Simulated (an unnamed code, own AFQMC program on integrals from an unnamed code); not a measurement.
# CH₄Si (singlet): quantum Monte Carlo beside coupled cluster at distance Si1–C2 = 2.549 Å, 6-31G

Aim: compute CH₄Si (singlet) with auxiliary-field quantum Monte Carlo on the same integrals as coupled cluster, and set the energies side by side.

The runs use the unnamed code, Gaussian basis, and an in-house AFQMC program on its integrals; all values are calculated; 6-31G, frozen cores.

Plan: PBE (unrestricted); r2SCAN (unrestricted); PBE0 (unrestricted); B3LYP (unrestricted); wB97M-V (unrestricted); B2PLYP (unrestricted); CCSD(T) on RHF; CCSDT(Q) on RHF; Phaseless AFQMC, CISD trial on RHF; UHF; CCSD(T) on UHF; CCSDT(Q) on UHF.

7 further runs of the same task are left out: 7 that didn't finish.

## (1) The geometry

The geometry derives from a PBE0/def2-TZVP stationary point (not a proven minimum). One bond is set to the value named and the two fragments are kept rigid.

6 atoms, charge 0, spin multiplicity 1.

Atoms are counted from 1 here; the program's logs count them from 0.

Bond lengths: Si1–H3 1.493 Å, Si1–H4 1.491 Å, Si1–H5 1.491 Å, C2–H6 1.105 Å. Angles: H3–Si1–H4 109.1°, H3–Si1–H5 109.1°, H4–Si1–H5 109.2°.

Coordinates:

```
atom    x (Å)    y (Å)    z (Å)
 Si1   0.0000   0.0481   0.7272
  C2   0.0000  -0.1730  -1.8122
  H3   0.0000   1.3659   1.4280
  H4   1.2153  -0.7176   1.1278
  H5  -1.2153  -0.7176   1.1278
  H6   0.0000   0.7910  -2.3524
```

## (2) PBE (unrestricted)

The input, in.yaml:

```yaml
crystal:
  periodic: [false, false, false]
  atoms:
    - {symbol: Si, position_ang: [0.000000, 0.048082, 0.727202]}
    - {symbol: C, position_ang: [0.000000, -0.172989, -1.812193]}
    - {symbol: H, position_ang: [0.000000, 1.365859, 1.428031]}
    - {symbol: H, position_ang: [1.215343, -0.717646, 1.127842]}
    - {symbol: H, position_ang: [-1.215343, -0.717646, 1.127842]}
    - {symbol: H, position_ang: [0.000000, 0.791027, -2.352422]}
basis:
  gaussian: {orbitals: 6-31G}
magnetization: {spin_polarized: true, initial_magnetization: 0}
hamiltonian: {xc: {name: PBE}}
output: {orbitals: {seedname: orbitals}}
```

On the command line:

```
dft run in.yaml --threads 1 --pin off --events-out ev --progress --plain --max-ram 1382MiB
```

Log:

```text
Functional definition: PBE
  name "PBE"
  cite "Perdew, Burke & Ernzerhof, Phys. Rev. Lett. 77, 3865 (1996) doi:10.1103/PhysRevLett.77.3865"
  parent pbe
  parameter kappa = 0.804
  parameter beta = 0.06672455060314922
  exchange = pbe_x(kappa = kappa, mu = beta*pi^2/3)
  correlation = pbe_c(beta = beta)
395 factors; integrals over basis functions are off by at most 2.9e-4 eV
mean field evaluation 1: about -8965.0315 eV, gradient 1.2e1 eV
mean field evaluation 2: about -8961.0351 eV, gradient 2.3e1 eV
mean field evaluation 4: about -8966.1539 eV, gradient 6.7e-1 eV
mean field evaluation 8: about -8966.1498 eV, gradient 8.7e-3 eV
mean field evaluation 16: about -8966.2616 eV, gradient 7.6e-1 eV
mean field evaluation 32: about -8962.0950 eV, gradient 1.0e1 eV
mean field -8966.45760229 eV, -329.5112392009 hartree, gradient 8.2e-6 eV, S^2 0.683094; 7 other end points of the search recorded, 0 dependent functions left out
reference -8966.45763420 eV, -329.5112403736 hartree; 12, 12 occupied and 18, 18 virtual orbitals, 395 factors
Total energy: -8966.45763420 eV, -329.5112403736 hartree
```

It took 1.6 s on 1 thread of Intel Xeon 6975P-C (Granite Rapids), shared host.

From the report: ⟨S²⟩ of the determinant 0.683 (pure singlet: 0.00). The determinant is far from a pure spin state, so its energy mixes those of several spin states (harmless only where they are near-degenerate, as at dissociation).

## (3) r2SCAN (unrestricted)

in.yaml, as its differences from that of step 2:

```diff
@@ -12,3 +12,2 @@
 magnetization: {spin_polarized: true, initial_magnetization: 0}
-hamiltonian: {xc: {name: PBE}}
-output: {orbitals: {seedname: orbitals}}
+hamiltonian: {xc: {name: r2SCAN}}
```

Same command.

Log:

```text
Functional definition: r2SCAN
  name "r2SCAN"
  cite "Furness, Kaplan, Ning, Perdew & Sun, J. Phys. Chem. Lett. 11, 8208 (2020) doi:10.1021/acs.jpclett.0c02405"
  cite "Furness, Kaplan, Ning, Perdew & Sun, J. Phys. Chem. Lett. 11, 9248 (2020) doi:10.1021/acs.jpclett.0c03077"
  parent r2scan
  parameter k0 = 0.174
  parameter k1 = 0.065
  parameter a1 = 4.9479
  exchange = r2scan_x(k0 = k0, k1 = k1, a1 = a1)
  correlation = r2scan_c
395 factors; integrals over basis functions are off by at most 2.9e-4 eV
mean field evaluation 1: about -8969.6203 eV, gradient 9.6e0 eV
mean field evaluation 2: about -8967.9209 eV, gradient 1.6e1 eV
mean field evaluation 4: about -8970.2653 eV, gradient 4.5e-1 eV
mean field evaluation 8: about -8970.2585 eV, gradient 6.6e-3 eV
mean field evaluation 16: about -8970.6989 eV, gradient 1.2e0 eV
mean field evaluation 32: about -8970.0574 eV, gradient 4.5e0 eV
mean field evaluation 64: about -8970.7033 eV, gradient 7.4e-1 eV
mean field -8970.72519076 eV, -329.6680701844 hartree, gradient 2.1e-5 eV, S^2 0.749205; 8 other end points of the search recorded, 0 dependent functions left out
reference -8970.72520058 eV, -329.6680705453 hartree; 12, 12 occupied and 18, 18 virtual orbitals, 395 factors
Total energy: -8970.72520058 eV, -329.6680705453 hartree
```

Wall time 3.8 s (1 thread of Intel Xeon 6975P-C (Granite Rapids), shared host).

From the report: ⟨S²⟩ of the determinant 0.749 (pure singlet: 0.00). The determinant is far from a pure spin state, so its energy mixes those of several spin states (harmless only where they are near-degenerate, as at dissociation).

## (4) PBE0 (unrestricted)

in.yaml, as its differences from that of step 3:

```diff
@@ -12,2 +12,3 @@
 magnetization: {spin_polarized: true, initial_magnetization: 0}
-hamiltonian: {xc: {name: r2SCAN}}
+hamiltonian: {xc: {name: PBE0}}
+output: {orbitals: {seedname: orbitals}}
```

Same command.

Log:

```text
Functional definition: PBE0
  name "PBE0"
  cite "Adamo & Barone, J. Chem. Phys. 110, 6158 (1999) doi:10.1063/1.478522"
  cite "Perdew, Burke & Ernzerhof, Phys. Rev. Lett. 77, 3865 (1996) doi:10.1103/PhysRevLett.77.3865"
  parent pbe
  parameter a = 0.25
  parameter kappa = 0.804
  parameter beta = 0.06672455060314922
  exchange = (1 - a)*pbe_x(kappa = kappa, mu = beta*pi^2/3) + a*exact_x
  correlation = pbe_c(beta = beta)
395 factors; integrals over basis functions are off by at most 2.9e-4 eV
mean field evaluation 1: about -8966.5971 eV, gradient 6.9e0 eV
mean field evaluation 2: about -8966.4530 eV, gradient 7.8e0 eV
mean field evaluation 4: about -8966.9139 eV, gradient 2.3e-1 eV
mean field evaluation 8: about -8966.9084 eV, gradient 3.7e-3 eV
mean field evaluation 16: about -8967.2180 eV, gradient 1.4e0 eV
mean field evaluation 32: about -8966.7181 eV, gradient 2.6e0 eV
mean field -8967.25815313 eV, -329.5406589017 hartree, gradient 1.9e-5 eV, S^2 0.702244; 4 other end points of the search recorded, 0 dependent functions left out
reference -8967.25817677 eV, -329.5406597702 hartree; 12, 12 occupied and 18, 18 virtual orbitals, 395 factors
Total energy: -8967.25817677 eV, -329.5406597702 hartree
```

It took 1 s on 1 thread of Intel Xeon 6975P-C (Granite Rapids), shared host.

From the report: ⟨S²⟩ of the determinant 0.702 (pure singlet: 0.00). The determinant is far from a pure spin state, so its energy mixes those of several spin states (harmless only where they are near-degenerate, as at dissociation).

## (5) B3LYP (unrestricted)

in.yaml, as its differences from that of step 4:

```diff
@@ -12,3 +12,2 @@
 magnetization: {spin_polarized: true, initial_magnetization: 0}
-hamiltonian: {xc: {name: PBE0}}
-output: {orbitals: {seedname: orbitals}}
+hamiltonian: {xc: {name: B3LYP}}
```

Launched as before.

Log:

```text
Functional definition: B3LYP
  name "B3LYP"
  cite "Stephens, Devlin, Chabalowski & Frisch, J. Phys. Chem. 98, 11623 (1994) doi:10.1021/j100096a001"
  cite "Becke, Phys. Rev. A 38, 3098 (1988) doi:10.1103/PhysRevA.38.3098"
  cite "Lee, Yang & Parr, Phys. Rev. B 37, 785 (1988) doi:10.1103/PhysRevB.37.785"
  cite "Vosko, Wilk & Nusair, Can. J. Phys. 58, 1200 (1980) doi:10.1139/p80-159"
  parameter a0 = 0.2
  parameter ax = 0.72
  parameter ac = 0.81
  exchange = (1 - a0 - ax)*slater_x + ax*b88_x + a0*exact_x
  correlation = (1 - ac)*vwn_rpa_c + ac*lyp_c
395 factors; integrals over basis functions are off by at most 2.9e-4 eV
mean field evaluation 1: about -8971.9793 eV, gradient 9.3e0 eV
mean field evaluation 2: about -8971.3638 eV, gradient 1.2e1 eV
mean field evaluation 4: about -8972.5598 eV, gradient 3.1e-1 eV
mean field evaluation 8: about -8972.6298 eV, gradient 9.0e-3 eV
mean field evaluation 16: about -8972.7294 eV, gradient 6.9e-1 eV
mean field evaluation 32: about -8972.6298 eV, gradient 6.6e-6 eV
mean field -8972.88996213 eV, -329.7476240650 hartree, gradient 3.0e-5 eV, S^2 0.652653; 4 other end points of the search recorded, 0 dependent functions left out
reference -8972.89018230 eV, -329.7476321560 hartree; 12, 12 occupied and 18, 18 virtual orbitals, 395 factors
Total energy: -8972.89018230 eV, -329.7476321560 hartree
```

It took 1.3 s on 1 thread of Intel Xeon 6975P-C (Granite Rapids), shared host.

From the report: ⟨S²⟩ of the determinant 0.653 (pure singlet: 0.00). The determinant is far from a pure spin state, so its energy mixes those of several spin states (harmless only where they are near-degenerate, as at dissociation).

## (6) wB97M-V (unrestricted)

in.yaml, as its differences from that of step 5:

```diff
@@ -12,2 +12,3 @@
 magnetization: {spin_polarized: true, initial_magnetization: 0}
-hamiltonian: {xc: {name: B3LYP}}
+hamiltonian: {xc: {name: wB97M-V}}
+output: {orbitals: {seedname: orbitals}}
```

The command is unchanged.

Log:

```text
Functional definition: wB97M-V
  name "wB97M-V"
  cite "Mardirossian & Head-Gordon, J. Chem. Phys. 144, 214110 (2016) doi:10.1063/1.4952647"
  cite "Becke, J. Chem. Phys. 107, 8554 (1997) doi:10.1063/1.475007"
  cite "Vydrov & Van Voorhis, J. Chem. Phys. 133, 244103 (2010) doi:10.1063/1.3521275"
  # Of w^i u^j: cxij and so on, Table III.
  parameter omega = 0.3/bohr
  parameter cx = 0.15
  parameter cx01 = 1.007
  parameter cx10 = 0.259
  parameter css00 = 0.443
  parameter css04 = -1.437
  parameter css10 = -4.535
  parameter css20 = -3.390
  parameter css43 = 4.278
  parameter cos00 = 1.000
  parameter cos10 = 1.358
  parameter cos20 = 2.924
  parameter cos21 = -8.812
  parameter cos60 = -1.390
  parameter cos61 = 9.142
  parameter b = 6.0
  parameter c = 0.01
  gx(w, u) = 1 - cx + cx01*u + cx10*w
  gss(w, u) = css00 + css04*u^4 + css10*w + css20*w^2 + css43*w^4*u^3
  gos(w, u) = cos00 + cos10*w + (cos20 + cos21*u)*w^2 + (cos60 + cos61*u)*w^6
  exchange = spin_sum(e_x_unif_sr(omega)*gx(b97_w, b97_u_x)) + cx*exact_x_sr(omega) + exact_x_lr(omega)
  correlation = spin_sum(e_c_pw_mod_same_spin*gss(b97_w, b97_u_same))
      + integral(e_c_pw_mod_opposite_spin*gos(b97_w_opposite, b97_u_opposite)) + vv10(b, c)
395 factors; integrals over basis functions are off by at most 2.9e-4 eV
155 factors; integrals over basis functions are off by at most 4.7e-6 eV
mean field evaluation 1: about -8970.1039 eV, gradient 4.7e0 eV
mean field evaluation 2: about -8970.2828 eV, gradient 1.7e0 eV
mean field evaluation 4: about -8970.3108 eV, gradient 9.1e-2 eV
mean field evaluation 8: about -8970.3627 eV, gradient 1.4e-2 eV
mean field evaluation 16: about -8970.4095 eV, gradient 4.4e-1 eV
mean field evaluation 32: about -8970.3617 eV, gradient 3.0e-1 eV
mean field -8970.45619562 eV, -329.6581847955 hartree, gradient 1.8e-5 eV, S^2 0.492295; 6 other end points of the search recorded, 0 dependent functions left out
reference -8970.45623158 eV, -329.6581861169 hartree; 12, 12 occupied and 18, 18 virtual orbitals, 395 factors
Total energy: -8970.45623158 eV, -329.6581861169 hartree
```

Run time: 5.5 s. Hardware: 1 thread of Intel Xeon 6975P-C (Granite Rapids), shared host.

From the report: ⟨S²⟩ of the determinant 0.492 (pure singlet: 0.00).

## (7) B2PLYP (unrestricted)

in.yaml, as its differences from that of step 6:

```diff
@@ -12,3 +12,3 @@
 magnetization: {spin_polarized: true, initial_magnetization: 0}
-hamiltonian: {xc: {name: wB97M-V}}
-output: {orbitals: {seedname: orbitals}}
+hamiltonian: {xc: {name: B2PLYP}}
+correlation: {electrons: outside_noble_gas}
```

The command is unchanged.

Log:

```text
Functional definition: B2PLYP
  name "B2PLYP"
  cite "Grimme, J. Chem. Phys. 124, 034108 (2006) doi:10.1063/1.2148954"
  cite "Becke, Phys. Rev. A 38, 3098 (1988) doi:10.1103/PhysRevA.38.3098"
  cite "Lee, Yang & Parr, Phys. Rev. B 37, 785 (1988) doi:10.1103/PhysRevB.37.785"
  parameter a = 0.53
  parameter c = 0.27
  exchange = (1 - a)*b88_x + a*exact_x
  correlation = (1 - c)*lyp_c + c*(mp2_os + mp2_ss)
395 factors; integrals over basis functions are off by at most 2.9e-4 eV
mean field evaluation 1: about -8964.6055 eV, gradient 4.5e0 eV
mean field evaluation 2: about -8964.6027 eV, gradient 4.4e0 eV
mean field evaluation 4: about -8964.7603 eV, gradient 1.1e0 eV
mean field evaluation 8: about -8964.7686 eV, gradient 1.0e-2 eV
mean field evaluation 16: about -8964.8948 eV, gradient 8.0e-1 eV
mean field evaluation 32: about -8964.7686 eV, gradient 1.1e-6 eV
mean field -8965.12136513 eV, -329.4621333909 hartree, gradient 5.9e-6 eV, S^2 0.701065; 7 other end points of the search recorded, 0 dependent functions left out
6 core orbitals not correlated: weight in the atoms' cores, before any rotation towards them, 1.000 or more for the frozen orbitals, at most 0.000 for the correlated occupied ones
reference -8965.12150421 eV, -329.4621385019 hartree; 6, 6 occupied and 18, 18 virtual orbitals, 395 factors
second order -4.21336900 eV of doubles, -0.00000000 eV of singles
Total energy: -8966.25911384 eV, -329.5039448848 hartree
```

Wall time 1.4 s (1 thread of Intel Xeon 6975P-C (Granite Rapids), shared host).

From the report: ⟨S²⟩ of the determinant 0.701 (pure singlet: 0.00). The determinant is far from a pure spin state, so its energy mixes those of several spin states (harmless only where they are near-degenerate, as at dissociation).

## (8) CCSD(T) on RHF

in.yaml, as its differences from that of step 7:

```diff
@@ -11,4 +11,3 @@
   gaussian: {orbitals: 6-31G}
-magnetization: {spin_polarized: true, initial_magnetization: 0}
-hamiltonian: {xc: {name: B2PLYP}}
-correlation: {electrons: outside_noble_gas}
+magnetization: {spin_polarized: false}
+correlation: {method: ccsd_t, electrons: outside_noble_gas, hamiltonian_folder: ham}
```

Launched as before.

Log:

```text
Functional definition: HF
  name "HF"
  cite "Fock, Z. Phys. 61, 126 (1930) doi:10.1007/BF01340294"
  parent pbe
  exchange = exact_x
  correlation = 0
395 factors; integrals over basis functions are off by at most 2.9e-4 eV
mean field evaluation 1: about -8947.3363 eV, gradient 1.0e1 eV
mean field evaluation 2: about -8947.3377 eV, gradient 1.0e1 eV
mean field evaluation 4: about -8947.9690 eV, gradient 1.2e0 eV
mean field evaluation 8: about -8947.9826 eV, gradient 4.3e-4 eV
mean field evaluation 16: about -8947.9806 eV, gradient 1.2e-1 eV
mean field evaluation 32: about -8944.8024 eV, gradient 1.0e-1 eV
mean field -8947.98264757 eV, -328.8322971378 hartree, gradient 2.0e-6 eV, S^2 0.000000; 2 other end points of the search recorded, 0 dependent functions left out; unrestricted orbitals would lower it
determinant -8947.98264757 eV, -328.8322971378 hartree, with singles and doubles -8952.64802197 eV, -329.0037464848 hartree
determinant -8944.80269353 eV, -328.7154359820 hartree, with singles and doubles -8949.28963794 eV, -328.8803281477 hartree
6 core orbitals not correlated: weight in the atoms' cores, before any rotation towards them, 1.000 or more for the frozen orbitals, at most 0.000 for the correlated occupied ones
reference -8947.98264757 eV, -328.8322971378 hartree; 6, 6 occupied and 18, 18 virtual orbitals, 395 factors
second order -3.47620560 eV of doubles, -0.00000000 eV of singles
cycle   1  -4.66555532 eV  change   -1.8e-4 eV  update   1.7e-3
cycle   2  -4.66558299 eV  change   -2.8e-5 eV  update   1.2e-3
cycle   3  -4.66557580 eV  change    7.2e-6 eV  update   7.8e-4
cycle   4  -4.66571126 eV  change   -1.4e-4 eV  update   3.0e-4
cycle   5  -4.66603361 eV  change   -3.2e-4 eV  update   9.6e-5
cycle   6  -4.66624562 eV  change   -2.1e-4 eV  update   3.5e-5
cycle   7  -4.66625563 eV  change   -1.0e-5 eV  update   1.3e-5
cycle   8  -4.66623453 eV  change    2.1e-5 eV  update   7.7e-6
cycle   9  -4.66622732 eV  change    7.2e-6 eV  update   2.3e-6
perturbative correction -0.11540365 eV, -0.0042410058 hartree
Total energy: -8952.76427854 eV, -329.0080188347 hartree
```

Run time: 0.3 s. Hardware: 1 thread of Intel Xeon 6975P-C (Granite Rapids), shared host.

From the report: correlation -4.7816 eV; T1 0.015; largest double amplitude 0.16.

This run also writes the integrals to the folder ham.

## (9) CCSDT(Q) on RHF

in.yaml, as its differences from that of step 8:

```diff
@@ -12,2 +12,2 @@
 magnetization: {spin_polarized: false}
-correlation: {method: ccsd_t, electrons: outside_noble_gas, hamiltonian_folder: ham}
+correlation: {method: ccsdt_q, electrons: outside_noble_gas}
```

Same command.

Log:

```text
Functional definition: HF
  name "HF"
  cite "Fock, Z. Phys. 61, 126 (1930) doi:10.1007/BF01340294"
  parent pbe
  exchange = exact_x
  correlation = 0
689 factors; integrals over basis functions are off by at most 8.1e-8 eV
mean field evaluation 1: about -8947.3362 eV, gradient 1.0e1 eV
mean field evaluation 2: about -8947.3378 eV, gradient 1.0e1 eV
mean field evaluation 4: about -8947.9691 eV, gradient 1.2e0 eV
mean field evaluation 8: about -8947.9828 eV, gradient 4.3e-4 eV
mean field evaluation 16: about -8947.9804 eV, gradient 1.2e-1 eV
mean field evaluation 32: about -8944.8026 eV, gradient 1.0e-1 eV
mean field -8947.98276561 eV, -328.8323014754 hartree, gradient 2.1e-6 eV, S^2 0.000000; 2 other end points of the search recorded, 0 dependent functions left out; unrestricted orbitals would lower it
determinant -8947.98276561 eV, -328.8323014754 hartree, with singles and doubles -8952.64813706 eV, -329.0037507143 hartree
determinant -8944.80281713 eV, -328.7154405243 hartree, with singles and doubles -8949.28977737 eV, -328.8803332718 hartree
6 core orbitals not correlated: weight in the atoms' cores, before any rotation towards them, 1.000 or more for the frozen orbitals, at most 0.000 for the correlated occupied ones
reference -8947.98276561 eV, -328.8323014754 hartree; 6, 6 occupied and 18, 18 virtual orbitals, 689 factors
second order -3.47625712 eV of doubles, -0.00000000 eV of singles
cycle   1  -4.19463025 eV  change   -7.2e-1 eV  update   8.9e-2
cycle   2  -4.71236227 eV  change   -5.2e-1 eV  update   4.6e-2
cycle   3  -4.79306990 eV  change   -8.1e-2 eV  update   2.0e-2
cycle   4  -4.79919832 eV  change   -6.1e-3 eV  update   1.0e-2
cycle   5  -4.80656704 eV  change   -7.4e-3 eV  update   5.8e-3
cycle   6  -4.80848604 eV  change   -1.9e-3 eV  update   3.6e-3
cycle   7  -4.80784826 eV  change    6.4e-4 eV  update   2.3e-3
cycle   8  -4.80881961 eV  change   -9.7e-4 eV  update   1.5e-3
cycle   9  -4.80992797 eV  change   -1.1e-3 eV  update   9.1e-4
cycle  10  -4.80951766 eV  change    4.1e-4 eV  update   5.1e-4
cycle  11  -4.80946416 eV  change    5.3e-5 eV  update   2.6e-4
cycle  12  -4.80958243 eV  change   -1.2e-4 eV  update   1.2e-4
cycle  13  -4.80961852 eV  change   -3.6e-5 eV  update   6.9e-5
cycle  14  -4.80970077 eV  change   -8.2e-5 eV  update   3.9e-5
cycle  15  -4.80972314 eV  change   -2.2e-5 eV  update   1.8e-5
cycle  16  -4.80971840 eV  change    4.7e-6 eV  update   8.9e-6
cycle  17  -4.80971194 eV  change    6.5e-6 eV  update   4.2e-6
cycle  18  -4.80970839 eV  change    3.6e-6 eV  update   2.3e-6
cycle  19  -4.80970750 eV  change    8.9e-7 eV  update   1.5e-6
cycle  20  -4.80970851 eV  change   -1.0e-6 eV  update   1.1e-6
cycle  21  -4.80971003 eV  change   -1.5e-6 eV  update   7.2e-7
cycle  22  -4.80971045 eV  change   -4.2e-7 eV  update   4.6e-7
perturbative correction -0.00855247 eV, -0.0003142974 hartree
Total energy: -8952.80102852 eV, -329.0093693717 hartree
```

It took 1.2 s on 1 thread of Intel Xeon 6975P-C (Granite Rapids), shared host.

From the report: correlation -4.8183 eV; T1 0.016; largest double amplitude 0.18.

(Continued in part 2 of 2.)
